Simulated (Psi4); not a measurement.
# HOF (hypofluorous acid) at M06-2X/aug-cc-pVTZ

What is the energy change on altering one bond length of HOF (hypofluorous acid) at M06-2X/aug-cc-pVTZ? Input form: a Python script.

The calculation is run with Psi4 1.11.

**Experimental background.**

NIST CCCBDB; in doubt, as an older value, an estimate or one at odds with other calculations quotes, for the gas: dipole moment 2.23 D.

The results are compared with them further down.

## (1) The structure to begin with

HOF: 3 atoms, total charge 0, spin state singlet. SMILES: `OF`. Geometry: relaxed at PBE0-D4/def2-TZVP.

Bond lengths: O1–F2 1.406 Å, O1–H3 0.969 Å. Angles: F2–O1–H3 99.1°.

## (2) Energy and gradient at M06-2X/aug-cc-pVTZ

calc.py

```python
import psi4

psi4.set_memory('2200 MB')
psi4.set_num_threads(1)
psi4.core.set_output_file('output.dat', False)

m = psi4.geometry("""
0 1
O      0.430590    -0.210340     0.216330
F     -0.221910     1.014620    -0.010980
H     -0.208690    -0.804280    -0.205350
symmetry c1
""")

options = {'basis': 'aug-cc-pVTZ', 'reference': 'rks', 'puream': True, 'e_convergence': 1e-09, 'd_convergence': 1e-08, 'scf_type': 'pk', 'dft_radial_points': 99, 'dft_spherical_points': 590}
psi4.set_options(options)

E, wfn = psi4.gradient('m06-2x', return_wfn=True)
psi4.oeprop(wfn, 'QUADRUPOLE', 'MULLIKEN_CHARGES', 'WIBERG_LOWDIN_INDICES', title='M06-2X')
print('gradient / Eh bohr^-1')
print(E.np.round(6))
print(f'energy = {wfn.energy():.10f} Eh')
```

Command:

```sh
python calc.py
```

output.dat:

```text
[...]
  Running in c1 symmetry.
[...]
  Nuclear repulsion =   34.062701107921029
[...]
  Multiplicity = 1
[...]
  Nalpha       = 9
  Nbeta        = 9
[...]
    Number of basis functions: 115
[...]
   @RKS iter   1:  -175.51172925629558   -4.63231e-01   2.74335e-03 ADIIS/DIIS
[...]
   @RKS iter  11:  -175.54458706039776   -4.49063e-12   3.57164e-09 DIIS
[...]
    Orbital Energies [Eh]
    ---------------------
    Doubly Occupied:
       1A    -25.298259     2A    -19.744594     3A     -1.414660
       4A     -1.106500     5A     -0.665517     6A     -0.600296
       7A     -0.592486     8A     -0.486161     9A     -0.418209
[...]
  @RKS Final Energy:  -175.54458706039776
   => Energetics <=
    Nuclear Repulsion Energy =             34.0627011079210291
    One-Electron Energy =                -310.9186700156060397
    Two-Electron Energy =                 110.5647282159275164
    DFT Exchange-Correlation Energy =      -9.2533463686402744
    Empirical Dispersion Energy =           0.0000000000000000
    VV10 Nonlocal Energy =                  0.0000000000000000
    Total Energy =                       -175.5445870603977596
[...]
  -Total Gradient:
     Atom            X                  Y                   Z
    ------   -----------------  -----------------  -----------------
       1        0.003266371406    -0.003749060146     0.000000000000
       2       -0.002458873960     0.003930632786     0.000000000000
       3       -0.000811239307    -0.000167864669    -0.000000000000
[...]
 Multipole Moments:
 ------------------------------------------------------------------------------------
     Multipole            Electronic (a.u.)      Nuclear  (a.u.)        Total (a.u.)
 ------------------------------------------------------------------------------------
 L = 1.  Multiply by 2.5417464519 to convert [e a0] to [Debye]
 Dipole X            :         -0.3468403           -0.0741923           -0.4210326
 Dipole Y            :          1.0789020           -1.7197104           -0.6408084
 Dipole Z            :         -0.0000000            0.0000000           -0.0000000
 Magnitude           :                                                    0.7667489
 L = 2.  Multiply by 1.3450342976 to convert [e a0^2] to [Debye ang]
 Quadrupole XX       :        -15.5594110            7.5565772           -8.0028338
 Quadrupole XY       :         12.0524692          -10.9651301            1.0873390
[...]
  Mulliken Charges: (a.u.)
   Center  Symbol    Alpha    Beta     Spin     Total
       1     O     4.07722  4.07722  0.00000 -0.15445
       2     F     4.58243  4.58243  0.00000 -0.16486
       3     H     0.34035  0.34035  0.00000  0.31931
   Total alpha =  9.00000, Total beta =  9.00000, Total charge =  0.00000
  Wiberg Bond Indices using Orthogonal Lowdin Orbitals:
[...]
```

On the terminal:

```text
gradient / Eh bohr^-1
[[ 0.003266 -0.003749  0.      ]
 [-0.002459  0.003931  0.      ]
 [-0.000811 -0.000168 -0.      ]]
energy = -175.5445870604 Eh
```

Wall time 29 s (1 thread of Intel Xeon Platinum 8488C (Sapphire Rapids), shared host); peak memory 0.8 GiB.

## (3) The distorted shape

calc.py

```python
import psi4

psi4.set_memory('2200 MB')
psi4.set_num_threads(1)
psi4.set_output_file('fho.out', False)

molecule = psi4.geometry("""
O      0.526465    -0.121265     0.279571
F     -0.126035     1.103695     0.052261
H     -0.208690    -0.804280    -0.205350
symmetry c1
no_reorient
no_com
""")

psi4.set_options({
    'puream': True,
    'e_convergence': 1e-09,
    'd_convergence': 1e-08,
    'scf_type': 'pk',
    'dft_radial_points': 99,
    'dft_spherical_points': 590,
})

energy_value, wavefunction = psi4.gradient('m06-2x/aug-cc-pVTZ', molecule=molecule, return_wfn=True)
psi4.oeprop(wavefunction, 'DIPOLE', 'LOWDIN_CHARGES', 'QUADRUPOLE')
print('gradient / Eh bohr^-1')
print(energy_value.np.round(6))
print(f'energy = {wavefunction.energy():.10f} Eh')
```

Command:

```sh
python calc.py
```

fho.out:

```text
[...]
  Running in c1 symmetry.
[...]
  Nuclear repulsion =   33.360956473488514
[...]
  Multiplicity = 1
[...]
  Nalpha       = 9
  Nbeta        = 9
[...]
    Number of basis functions: 115
[...]
   @RKS iter   1:  -175.49687929978120   -5.15443e-01   2.61570e-03 DIIS/ADIIS
[...]
   @RKS iter  11:  -175.53014662694204   -8.49809e-12   3.90128e-09 DIIS
[...]
    Orbital Energies [Eh]
    ---------------------
    Doubly Occupied:
       1A    -25.293349     2A    -19.752475     3A     -1.406300
       4A     -1.077225     5A     -0.642919     6A     -0.594580
       7A     -0.587511     8A     -0.472821     9A     -0.411835
[...]
  @RKS Final Energy:  -175.53014662694204
   => Energetics <=
    Nuclear Repulsion Energy =             33.3609564734885140
    One-Electron Energy =                -309.6815606995944563
    Two-Electron Energy =                 110.0193214773191102
    DFT Exchange-Correlation Energy =      -9.2288638781552077
    Empirical Dispersion Energy =           0.0000000000000000
    VV10 Nonlocal Energy =                  0.0000000000000000
    Total Energy =                       -175.5301466269420416
[...]
  -Total Gradient:
     Atom            X                  Y                   Z
    ------   -----------------  -----------------  -----------------
       1        0.061300140399     0.051362219668     0.039814637319
       2       -0.002045251760     0.002779765738    -0.000830044722
       3       -0.059265477385    -0.054119303209    -0.038987970438
[...]
 Multipole Moments:
 ------------------------------------------------------------------------------------
     Multipole            Electronic (a.u.)      Nuclear  (a.u.)        Total (a.u.)
 ------------------------------------------------------------------------------------
 L = 1.  Multiply by 2.5417464519 to convert [e a0] to [Debye]
 Dipole X            :         -5.7940989            5.4210857           -0.3730132
 Dipole Y            :        -16.1041913           15.4180014           -0.6861899
 Dipole Z            :         -5.0109900            4.7272765           -0.2837135
 Magnitude           :                                                    0.8309565
 L = 2.  Multiply by 1.3450342976 to convert [e a0^2] to [Debye ang]
 Quadrupole XX       :        -16.9563779            8.5842616           -8.3721163
 Quadrupole XY       :          6.1487176           -5.6952300            0.4534876
[...]
```

The script printed:

```text
gradient / Eh bohr^-1
[[ 0.0613    0.051362  0.039815]
 [-0.002045  0.00278  -0.00083 ]
 [-0.059265 -0.054119 -0.038988]]
energy = -175.5301466269 Eh
```

It took 29 s on 1 thread of Intel Xeon Platinum 8488C (Sapphire Rapids), shared host; peak memory 0.79 GiB.

## (4) Results

Level: M06-2X/aug-cc-pVTZ.

| quantity | value |
| --- | --- |
| first shape: total energy | -175.54459 Eh |
| first shape: dipole moment | 1.95 D |
| first shape: HOMO energy | -11.38 eV |
| first shape: LUMO energy | -0.35 eV |
| first shape: HOMO–LUMO gap | 11.03 eV |
| first shape: largest force on an atom | 0.256 eV/Å |
| distorted shape: total energy | -175.53015 Eh |
| distorted shape: dipole moment | 2.11 D |
| distorted shape: HOMO energy | -11.21 eV |
| distorted shape: LUMO energy | -0.60 eV |
| distorted shape: HOMO–LUMO gap | 10.61 eV |
| distorted shape: largest force on an atom | 4.594 eV/Å |
| energy change with the O1–H3 bond stretched from 0.969 to 1.115 Å | 0.393 eV |

In words: With the O1–H3 bond stretched from 0.969 to 1.115 Å the energy rises by 0.39 eV (37.9 kJ/mol). The first shape isn't relaxed at this level, so the change isn't measured from a minimum. The largest force (first shape) is 0.26 eV/Å: the shape isn't a stationary point for this species at this level. The measured dipole moment is 2.23 D (NIST CCCBDB; in doubt, as an older value, an estimate or one at odds with other calculations); the computed value is 0.28 D (13 %) too low.
